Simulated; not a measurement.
# Li₂− (doublet): B2PLYP, RPA-PBE over a scan of the distance Li1–Li2, aug-cc-pVTZ

Aim: run Li₂− (doublet) with these functionals over a scan of the distance Li1–Li2, and hold them against the top wave-function level at the same points.

The runs use an electronic-structure code, Gaussian basis; aug-cc-pVTZ, all electrons in the functionals, frozen cores in the correlation of double hybrids and RPA.

To be run: B2PLYP, RPA-PBE, at 2.502 Å; 2.737 Å; 3.118 Å; 3.507 Å; 3.779 Å; 4.202 Å; 5.060 Å; 5.879 Å; 6.833 Å; 8.365 Å; 10.580 Å.

44 further runs of the same task are left out: 27 for a known fault of the program, 16 that didn't finish, 1 set aside as unsound or not needed.

**1. What is computed**

The geometry derives from a PBE0/def2-TZVPD stationary point (not a proven minimum). One bond is set to the value named and the two fragments are kept rigid.

2 atoms, charge -1, spin multiplicity 2.

Atoms are counted from 1 here; the program's logs count them from 0.

No contacts short enough for the rule that draws bonds.

No dispersion term is added.

The geometry shown and the zero of energy belong to the point 3.118 Å. The yardstick, FCI, and other wave-function levels (R restricted, U unrestricted, valence and pair active spaces) come from earlier runs.

**2. B2PLYP, 2.502 Å**

Input file in.yaml:

```yaml
crystal:
  periodic: [false, false, false]
  atoms:
    - {symbol: Li, position_ang: [0.000000, 0.000000, 0.000000]}
    - {symbol: Li, position_ang: [0.000000, 0.000000, 2.502000]}
basis:
  gaussian: {orbitals: aug-cc-pVTZ}
total_charge: -1
magnetization: {spin_polarized: true, initial_magnetization: 1}
hamiltonian: {xc: {name: B2PLYP}}
correlation: {electrons: outside_noble_gas}
```

Run with:

```sh
> dft run in.yaml --threads 1 --pin off --events-out ev --progress --plain --max-ram 2393MiB
```

Log, shortened:

```text
Functional definition: B2PLYP
  name "B2PLYP"
  cite "Grimme, J. Chem. Phys. 124, 034108 (2006) doi:10.1063/1.2148954"
  cite "Becke, Phys. Rev. A 38, 3098 (1988) doi:10.1103/PhysRevA.38.3098"
  cite "Lee, Yang & Parr, Phys. Rev. B 37, 785 (1988) doi:10.1103/PhysRevB.37.785"
[...]
444 factors; integrals over basis functions are off by at most 1.0e-3 eV
[...]
a density is far from that of the atoms, so the factors are made again for it
453 factors; integrals over basis functions are off by at most 1.0e-3 eV
[...]
mean field -407.32018923 eV, -14.9687408625 hartree, gradient 2.8e-6 eV, S^2 0.916569; 11 other end points of the search recorded, 0 dependent functions left out
2 core orbitals not correlated: weight in the atoms' cores, before any rotation towards them, 1.000 or more for the frozen orbitals, at most 0.000 for the correlated occupied ones
reference -407.32028918 eV, -14.9687445358 hartree; 2, 1 occupied and 88, 89 virtual orbitals, 453 factors
second order -0.85655214 eV of doubles, -0.00000000 eV of singles
Total energy: -407.55155826 eV, -14.9772435176 hartree
```

Wall time 70 s (1 thread of Arm Neoverse V1, shared host).

From the report: ⟨S²⟩ of the determinant 0.917 (pure doublet: 0.75).

**3. B2PLYP, 2.737 Å**

in.yaml, as its differences from that of step 2:

```diff
@@ -4,3 +4,3 @@
     - {symbol: Li, position_ang: [0.000000, 0.000000, 0.000000]}
-    - {symbol: Li, position_ang: [0.000000, 0.000000, 2.502000]}
+    - {symbol: Li, position_ang: [0.000000, 0.000000, 2.737000]}
 basis:
```

Launched as before.

Log, shortened:

```text
Functional definition: B2PLYP
  name "B2PLYP"
  cite "Grimme, J. Chem. Phys. 124, 034108 (2006) doi:10.1063/1.2148954"
  cite "Becke, Phys. Rev. A 38, 3098 (1988) doi:10.1103/PhysRevA.38.3098"
  cite "Lee, Yang & Parr, Phys. Rev. B 37, 785 (1988) doi:10.1103/PhysRevB.37.785"
[...]
444 factors; integrals over basis functions are off by at most 1.3e-3 eV
[...]
mean field -407.44666136 eV, -14.9733886278 hartree, gradient 8.1e-6 eV, S^2 0.946770; 16 other end points of the search recorded, 0 dependent functions left out
2 core orbitals not correlated: weight in the atoms' cores, before any rotation towards them, 1.000 or more for the frozen orbitals, at most 0.000 for the correlated occupied ones
reference -407.44676154 eV, -14.9733923092 hartree; 2, 1 occupied and 88, 89 virtual orbitals, 444 factors
second order -0.79783198 eV of doubles, -0.00000000 eV of singles
Total energy: -407.66217617 eV, -14.9813086511 hartree
```

Run time: 26 s. Hardware: 1 thread of Arm Neoverse V1, shared host.

From the report: ⟨S²⟩ of the determinant 0.947 (pure doublet: 0.75).

**4. B2PLYP, 3.118 Å**

in.yaml, as its differences from that of step 3:

```diff
@@ -4,3 +4,3 @@
     - {symbol: Li, position_ang: [0.000000, 0.000000, 0.000000]}
-    - {symbol: Li, position_ang: [0.000000, 0.000000, 2.737000]}
+    - {symbol: Li, position_ang: [0.000000, 0.000000, 3.117600]}
 basis:
```

Launched as before.

Log, shortened:

```text
Functional definition: B2PLYP
  name "B2PLYP"
  cite "Grimme, J. Chem. Phys. 124, 034108 (2006) doi:10.1063/1.2148954"
  cite "Becke, Phys. Rev. A 38, 3098 (1988) doi:10.1103/PhysRevA.38.3098"
  cite "Lee, Yang & Parr, Phys. Rev. B 37, 785 (1988) doi:10.1103/PhysRevB.37.785"
[...]
446 factors; integrals over basis functions are off by at most 4.4e-4 eV
[...]
mean field -407.50495866 eV, -14.9755310141 hartree, gradient 1.1e-6 eV, S^2 0.983403; 12 other end points of the search recorded, 0 dependent functions left out
2 core orbitals not correlated: weight in the atoms' cores, before any rotation towards them, 1.000 or more for the frozen orbitals, at most 0.000 for the correlated occupied ones
reference -407.50506056 eV, -14.9755347587 hartree; 2, 1 occupied and 88, 89 virtual orbitals, 446 factors
second order -0.72657879 eV of doubles, -0.00000000 eV of singles
Total energy: -407.70123683 eV, -14.9827441038 hartree
```

Wall time 12 s (1 thread of Arm Neoverse V1, shared host).

From the report: ⟨S²⟩ of the determinant 0.983 (pure doublet: 0.75).

**5. B2PLYP, 3.507 Å**

in.yaml, as its differences from that of step 4:

```diff
@@ -4,3 +4,3 @@
     - {symbol: Li, position_ang: [0.000000, 0.000000, 0.000000]}
-    - {symbol: Li, position_ang: [0.000000, 0.000000, 3.117600]}
+    - {symbol: Li, position_ang: [0.000000, 0.000000, 3.507000]}
 basis:
```

Launched as before.

Log, shortened:

```text
Functional definition: B2PLYP
  name "B2PLYP"
  cite "Grimme, J. Chem. Phys. 124, 034108 (2006) doi:10.1063/1.2148954"
  cite "Becke, Phys. Rev. A 38, 3098 (1988) doi:10.1103/PhysRevA.38.3098"
  cite "Lee, Yang & Parr, Phys. Rev. B 37, 785 (1988) doi:10.1103/PhysRevB.37.785"
[...]
448 factors; integrals over basis functions are off by at most 6.3e-4 eV
[...]
mean field -407.47152583 eV, -14.9743023801 hartree, gradient 6.7e-6 eV, S^2 1.006909; 9 other end points of the search recorded, 0 dependent functions left out
2 core orbitals not correlated: weight in the atoms' cores, before any rotation towards them, 1.000 or more for the frozen orbitals, at most 0.000 for the correlated occupied ones
reference -407.47162999 eV, -14.9743062081 hartree; 2, 1 occupied and 88, 89 virtual orbitals, 448 factors
second order -0.67844270 eV of doubles, -0.00000000 eV of singles
Total energy: -407.65480952 eV, -14.9810379316 hartree
```

Wall time 6 s (1 thread of Arm Neoverse V1, shared host).

From the report: ⟨S²⟩ of the determinant 1.007 (pure doublet: 0.75).

From 3.118 Å: +0.046 eV.

**6. B2PLYP, 3.779 Å**

in.yaml, as its differences from that of step 5:

```diff
@@ -4,3 +4,3 @@
     - {symbol: Li, position_ang: [0.000000, 0.000000, 0.000000]}
-    - {symbol: Li, position_ang: [0.000000, 0.000000, 3.507000]}
+    - {symbol: Li, position_ang: [0.000000, 0.000000, 3.779000]}
 basis:
```

Same command.

Log, shortened:

```text
Functional definition: B2PLYP
  name "B2PLYP"
  cite "Grimme, J. Chem. Phys. 124, 034108 (2006) doi:10.1063/1.2148954"
  cite "Becke, Phys. Rev. A 38, 3098 (1988) doi:10.1103/PhysRevA.38.3098"
  cite "Lee, Yang & Parr, Phys. Rev. B 37, 785 (1988) doi:10.1103/PhysRevB.37.785"
[...]
446 factors; integrals over basis functions are off by at most 1.1e-3 eV
[...]
mean field -407.42454393 eV, -14.9725758272 hartree, gradient 6.7e-6 eV, S^2 1.016214; 8 other end points of the search recorded, 0 dependent functions left out
2 core orbitals not correlated: weight in the atoms' cores, before any rotation towards them, 1.000 or more for the frozen orbitals, at most 0.000 for the correlated occupied ones
reference -407.42465022 eV, -14.9725797332 hartree; 2, 1 occupied and 88, 89 virtual orbitals, 446 factors
second order -0.65646326 eV of doubles, -0.00000000 eV of singles
Total energy: -407.60189530 eV, -14.9790933698 hartree
```

Wall time 6 s (1 thread of Arm Neoverse V1, shared host).

From the report: ⟨S²⟩ of the determinant 1.016 (pure doublet: 0.75).

From 3.118 Å: +0.099 eV.

**7. B2PLYP, 4.202 Å**

in.yaml, as its differences from that of step 6:

```diff
@@ -4,3 +4,3 @@
     - {symbol: Li, position_ang: [0.000000, 0.000000, 0.000000]}
-    - {symbol: Li, position_ang: [0.000000, 0.000000, 3.779000]}
+    - {symbol: Li, position_ang: [0.000000, 0.000000, 4.202000]}
 basis:
```

Same command.

Log, shortened:

```text
Functional definition: B2PLYP
  name "B2PLYP"
  cite "Grimme, J. Chem. Phys. 124, 034108 (2006) doi:10.1063/1.2148954"
  cite "Becke, Phys. Rev. A 38, 3098 (1988) doi:10.1103/PhysRevA.38.3098"
  cite "Lee, Yang & Parr, Phys. Rev. B 37, 785 (1988) doi:10.1103/PhysRevB.37.785"
[...]
446 factors; integrals over basis functions are off by at most 1.3e-3 eV
[...]
mean field -407.34004894 eV, -14.9694706937 hartree, gradient 5.8e-6 eV, S^2 1.021001; 7 other end points of the search recorded, 0 dependent functions left out
2 core orbitals not correlated: weight in the atoms' cores, before any rotation towards them, 1.000 or more for the frozen orbitals, at most 0.000 for the correlated occupied ones
reference -407.34015753 eV, -14.9694746841 hartree; 2, 1 occupied and 88, 89 virtual orbitals, 446 factors
second order -0.63713654 eV of doubles, -0.00000000 eV of singles
Total energy: -407.51218439 eV, -14.9757965547 hartree
```

It took 5.5 s on 1 thread of Arm Neoverse V1, shared host.

From the report: ⟨S²⟩ of the determinant 1.021 (pure doublet: 0.75).

From 3.118 Å: +0.189 eV.

**8. B2PLYP, 5.060 Å**

in.yaml, as its differences from that of step 7:

```diff
@@ -4,3 +4,3 @@
     - {symbol: Li, position_ang: [0.000000, 0.000000, 0.000000]}
-    - {symbol: Li, position_ang: [0.000000, 0.000000, 4.202000]}
+    - {symbol: Li, position_ang: [0.000000, 0.000000, 5.060000]}
 basis:
```

Same command.

Log, shortened:

```text
Functional definition: B2PLYP
  name "B2PLYP"
  cite "Grimme, J. Chem. Phys. 124, 034108 (2006) doi:10.1063/1.2148954"
  cite "Becke, Phys. Rev. A 38, 3098 (1988) doi:10.1103/PhysRevA.38.3098"
  cite "Lee, Yang & Parr, Phys. Rev. B 37, 785 (1988) doi:10.1103/PhysRevB.37.785"
[...]
446 factors; integrals over basis functions are off by at most 1.0e-3 eV
[...]
mean field -407.18399734 eV, -14.9637359029 hartree, gradient 2.8e-6 eV, S^2 1.004126; 7 other end points of the search recorded, 0 dependent functions left out
2 core orbitals not correlated: weight in the atoms' cores, before any rotation towards them, 1.000 or more for the frozen orbitals, at most 0.000 for the correlated occupied ones
reference -407.18410917 eV, -14.9637400126 hartree; 2, 1 occupied and 88, 89 virtual orbitals, 446 factors
second order -0.63686397 eV of doubles, -0.00000000 eV of singles
Total energy: -407.35606244 eV, -14.9700591788 hartree
```

Run time: 5.5 s. Hardware: 1 thread of Arm Neoverse V1, shared host.

From the report: ⟨S²⟩ of the determinant 1.004 (pure doublet: 0.75).

From 3.118 Å: +0.345 eV.

**9. B2PLYP, 5.879 Å**

in.yaml, as its differences from that of step 8:

```diff
@@ -4,3 +4,3 @@
     - {symbol: Li, position_ang: [0.000000, 0.000000, 0.000000]}
-    - {symbol: Li, position_ang: [0.000000, 0.000000, 5.060000]}
+    - {symbol: Li, position_ang: [0.000000, 0.000000, 5.879000]}
 basis:
```

Same command.

Log, shortened:

```text
Functional definition: B2PLYP
  name "B2PLYP"
  cite "Grimme, J. Chem. Phys. 124, 034108 (2006) doi:10.1063/1.2148954"
  cite "Becke, Phys. Rev. A 38, 3098 (1988) doi:10.1103/PhysRevA.38.3098"
  cite "Lee, Yang & Parr, Phys. Rev. B 37, 785 (1988) doi:10.1103/PhysRevB.37.785"
[...]
440 factors; integrals over basis functions are off by at most 1.5e-3 eV
[...]
mean field -407.07886575 eV, -14.9598723882 hartree, gradient 8.4e-6 eV, S^2 0.969542; 6 other end points of the search recorded, 0 dependent functions left out
2 core orbitals not correlated: weight in the atoms' cores, before any rotation towards them, 1.000 or more for the frozen orbitals, at most 0.000 for the correlated occupied ones
reference -407.07897894 eV, -14.9598765481 hartree; 2, 1 occupied and 88, 89 virtual orbitals, 440 factors
second order -0.66387623 eV of doubles, -0.00000000 eV of singles
Total energy: -407.25822552 eV, -14.9664637385 hartree
```

Wall time 4.6 s (1 thread of Arm Neoverse V1, shared host).

From the report: ⟨S²⟩ of the determinant 0.970 (pure doublet: 0.75).

From 3.118 Å: +0.443 eV.

**10. B2PLYP, 6.833 Å**

in.yaml, as its differences from that of step 9:

```diff
@@ -4,3 +4,3 @@
     - {symbol: Li, position_ang: [0.000000, 0.000000, 0.000000]}
-    - {symbol: Li, position_ang: [0.000000, 0.000000, 5.879000]}
+    - {symbol: Li, position_ang: [0.000000, 0.000000, 6.833000]}
 basis:
```

Same command.

Log, shortened:

```text
Functional definition: B2PLYP
  name "B2PLYP"
  cite "Grimme, J. Chem. Phys. 124, 034108 (2006) doi:10.1063/1.2148954"
  cite "Becke, Phys. Rev. A 38, 3098 (1988) doi:10.1103/PhysRevA.38.3098"
  cite "Lee, Yang & Parr, Phys. Rev. B 37, 785 (1988) doi:10.1103/PhysRevB.37.785"
[...]
442 factors; integrals over basis functions are off by at most 6.4e-4 eV
[...]
mean field -407.00461375 eV, -14.9571436778 hartree, gradient 3.9e-6 eV, S^2 0.924463; 10 other end points of the search recorded, 0 dependent functions left out
2 core orbitals not correlated: weight in the atoms' cores, before any rotation towards them, 1.000 or more for the frozen orbitals, at most 0.000 for the correlated occupied ones
reference -407.00472812 eV, -14.9571478807 hartree; 2, 1 occupied and 88, 89 virtual orbitals, 442 factors
second order -0.70705823 eV of doubles, -0.00000000 eV of singles
Total energy: -407.19563384 eV, -14.9641635365 hartree
```

It took 11 s on 1 thread of Arm Neoverse V1, shared host.

From the report: ⟨S²⟩ of the determinant 0.924 (pure doublet: 0.75).

From 3.118 Å: +0.506 eV.

**11. B2PLYP, 8.365 Å**

in.yaml, as its differences from that of step 10:

```diff
@@ -4,3 +4,3 @@
     - {symbol: Li, position_ang: [0.000000, 0.000000, 0.000000]}
-    - {symbol: Li, position_ang: [0.000000, 0.000000, 6.833000]}
+    - {symbol: Li, position_ang: [0.000000, 0.000000, 8.365000]}
 basis:
```

The command is unchanged.

Log, shortened:

```text
Functional definition: B2PLYP
  name "B2PLYP"
  cite "Grimme, J. Chem. Phys. 124, 034108 (2006) doi:10.1063/1.2148954"
  cite "Becke, Phys. Rev. A 38, 3098 (1988) doi:10.1103/PhysRevA.38.3098"
  cite "Lee, Yang & Parr, Phys. Rev. B 37, 785 (1988) doi:10.1103/PhysRevB.37.785"
[...]
442 factors; integrals over basis functions are off by at most 4.0e-4 eV
[...]
mean field -406.95379412 eV, -14.9552760906 hartree, gradient 5.0e-6 eV, S^2 0.869427; 17 other end points of the search recorded, 0 dependent functions left out
2 core orbitals not correlated: weight in the atoms' cores, before any rotation towards them, 1.000 or more for the frozen orbitals, at most 0.000 for the correlated occupied ones
reference -406.95391205 eV, -14.9552804244 hartree; 2, 1 occupied and 88, 89 virtual orbitals, 442 factors
second order -0.76926960 eV of doubles, -0.00000000 eV of singles
Total energy: -407.16161484 eV, -14.9629133612 hartree
```

Wall time 18 s (1 thread of Arm Neoverse V1, shared host).

From the report: ⟨S²⟩ of the determinant 0.869 (pure doublet: 0.75).

From 3.118 Å: +0.540 eV.

**12. B2PLYP, 10.580 Å**

in.yaml, as its differences from that of step 11:

```diff
@@ -4,3 +4,3 @@
     - {symbol: Li, position_ang: [0.000000, 0.000000, 0.000000]}
-    - {symbol: Li, position_ang: [0.000000, 0.000000, 8.365000]}
+    - {symbol: Li, position_ang: [0.000000, 0.000000, 10.580000]}
 basis:
```

Launched as before.

Log, shortened:

```text
Functional definition: B2PLYP
  name "B2PLYP"
  cite "Grimme, J. Chem. Phys. 124, 034108 (2006) doi:10.1063/1.2148954"
  cite "Becke, Phys. Rev. A 38, 3098 (1988) doi:10.1103/PhysRevA.38.3098"
  cite "Lee, Yang & Parr, Phys. Rev. B 37, 785 (1988) doi:10.1103/PhysRevB.37.785"
[...]
440 factors; integrals over basis functions are off by at most 1.0e-3 eV
[...]
mean field -406.94391795 eV, -14.9549131480 hartree, gradient 8.4e-6 eV, S^2 0.834674; 17 other end points of the search recorded, 0 dependent functions left out
2 core orbitals not correlated: weight in the atoms' cores, before any rotation towards them, 1.000 or more for the frozen orbitals, at most 0.000 for the correlated occupied ones
reference -406.94404335 eV, -14.9549177564 hartree; 2, 1 occupied and 88, 89 virtual orbitals, 440 factors
second order -0.82041548 eV of doubles, -0.00000000 eV of singles
Total energy: -407.16555553 eV, -14.9630581789 hartree
```

Wall time 22 s (1 thread of Arm Neoverse V1, shared host).

From the report: ⟨S²⟩ of the determinant 0.835 (pure doublet: 0.75).

From 3.118 Å: +0.536 eV.

**13. RPA-PBE, 2.502 Å**

Input file in.yaml:

```yaml
crystal:
  periodic: [false, false, false]
  atoms:
    - {symbol: Li, position_ang: [0.000000, 0.000000, 0.000000]}
    - {symbol: Li, position_ang: [0.000000, 0.000000, 2.502000]}
basis:
  gaussian: {orbitals: aug-cc-pVTZ}
total_charge: -1
magnetization: {spin_polarized: true, initial_magnetization: 1}
hamiltonian: {xc: {name: PBE}}
correlation: {method: rpa, electrons: outside_noble_gas}
```

Same command.

Log, shortened:

```text
Functional definition: PBE
  name "PBE"
  cite "Perdew, Burke & Ernzerhof, Phys. Rev. Lett. 77, 3865 (1996) doi:10.1103/PhysRevLett.77.3865"
  parent pbe
[...]
444 factors; integrals over basis functions are off by at most 1.0e-3 eV
[...]
a density is far from that of the atoms, so the factors are made again for it
469 factors; integrals over basis functions are off by at most 1.0e-3 eV
[...]
mean field -407.31070106 eV, -14.9683921788 hartree, gradient 2.8e-6 eV, S^2 0.808886; 12 other end points of the search recorded, 0 dependent functions left out
2 core orbitals not correlated: weight in the atoms' cores, before any rotation towards them, 1.000 or more for the frozen orbitals, at most 0.000 for the correlated occupied ones
reference -404.59240616 eV, -14.8684966838 hartree; 2, 1 occupied and 88, 89 virtual orbitals, 469 factors
Total energy: -406.99277195 eV, -14.9567084997 hartree
```

Run time: 67 s. Hardware: 1 thread of Arm Neoverse V1, shared host.

From the report: ⟨S²⟩ of the determinant 0.809 (pure doublet: 0.75).

**14. RPA-PBE, 2.737 Å**

in.yaml, as its differences from that of step 13:

```diff
@@ -4,3 +4,3 @@
     - {symbol: Li, position_ang: [0.000000, 0.000000, 0.000000]}
-    - {symbol: Li, position_ang: [0.000000, 0.000000, 2.502000]}
+    - {symbol: Li, position_ang: [0.000000, 0.000000, 2.737000]}
 basis:
```

Same command.

Log, shortened:

```text
Functional definition: PBE
  name "PBE"
  cite "Perdew, Burke & Ernzerhof, Phys. Rev. Lett. 77, 3865 (1996) doi:10.1103/PhysRevLett.77.3865"
  parent pbe
[...]
444 factors; integrals over basis functions are off by at most 1.3e-3 eV
[...]
a density is far from that of the atoms, so the factors are made again for it
453 factors; integrals over basis functions are off by at most 1.3e-3 eV
[...]
mean field -407.42082066 eV, -14.9724389994 hartree, gradient 4.2e-6 eV, S^2 0.820056; 17 other end points of the search recorded, 0 dependent functions left out
2 core orbitals not correlated: weight in the atoms' cores, before any rotation towards them, 1.000 or more for the frozen orbitals, at most 0.000 for the correlated occupied ones
reference -404.75662301 eV, -14.8745315416 hartree; 2, 1 occupied and 88, 89 virtual orbitals, 453 factors
Total energy: -407.10832996 eV, -14.9609551781 hartree
```

It took 54 s on 1 thread of Arm Neoverse V1, shared host.

From the report: ⟨S²⟩ of the determinant 0.820 (pure doublet: 0.75).

**15. RPA-PBE, 3.118 Å**

in.yaml, as its differences from that of step 14:

```diff
@@ -4,3 +4,3 @@
     - {symbol: Li, position_ang: [0.000000, 0.000000, 0.000000]}
-    - {symbol: Li, position_ang: [0.000000, 0.000000, 2.737000]}
+    - {symbol: Li, position_ang: [0.000000, 0.000000, 3.117600]}
 basis:
```

Launched as before.

Log, shortened:

```text
Functional definition: PBE
  name "PBE"
  cite "Perdew, Burke & Ernzerhof, Phys. Rev. Lett. 77, 3865 (1996) doi:10.1103/PhysRevLett.77.3865"
  parent pbe
[...]
446 factors; integrals over basis functions are off by at most 4.4e-4 eV
[...]
mean field -407.45702269 eV, -14.9737693995 hartree, gradient 3.8e-6 eV, S^2 0.838928; 16 other end points of the search recorded, 0 dependent functions left out
2 core orbitals not correlated: weight in the atoms' cores, before any rotation towards them, 1.000 or more for the frozen orbitals, at most 0.000 for the correlated occupied ones
reference -404.86465249 eV, -14.8785015517 hartree; 2, 1 occupied and 88, 89 virtual orbitals, 446 factors
Total energy: -407.15454071 eV, -14.9626533918 hartree
```

Run time: 23 s. Hardware: 1 thread of Arm Neoverse V1, shared host.

From the report: ⟨S²⟩ of the determinant 0.839 (pure doublet: 0.75).

**16. RPA-PBE, 3.507 Å**

in.yaml, as its differences from that of step 15:

```diff
@@ -4,3 +4,3 @@
     - {symbol: Li, position_ang: [0.000000, 0.000000, 0.000000]}
-    - {symbol: Li, position_ang: [0.000000, 0.000000, 3.117600]}
+    - {symbol: Li, position_ang: [0.000000, 0.000000, 3.507000]}
 basis:
```

The command is unchanged.

Log, shortened:

```text
Functional definition: PBE
  name "PBE"
  cite "Perdew, Burke & Ernzerhof, Phys. Rev. Lett. 77, 3865 (1996) doi:10.1103/PhysRevLett.77.3865"
  parent pbe
[...]
448 factors; integrals over basis functions are off by at most 6.3e-4 eV
[...]
mean field -407.40659303 eV, -14.9719161436 hartree, gradient 3.9e-6 eV, S^2 0.857316; 15 other end points of the search recorded, 0 dependent functions left out
2 core orbitals not correlated: weight in the atoms' cores, before any rotation towards them, 1.000 or more for the frozen orbitals, at most 0.000 for the correlated occupied ones
reference -404.86804004 eV, -14.8786260422 hartree; 2, 1 occupied and 88, 89 virtual orbitals, 448 factors
Total energy: -407.11326912 eV, -14.9611366887 hartree
```

Run time: 19 s. Hardware: 1 thread of Arm Neoverse V1, shared host.

From the report: ⟨S²⟩ of the determinant 0.857 (pure doublet: 0.75).

From 3.118 Å: +0.041 eV.

[end of part 1 of 2]
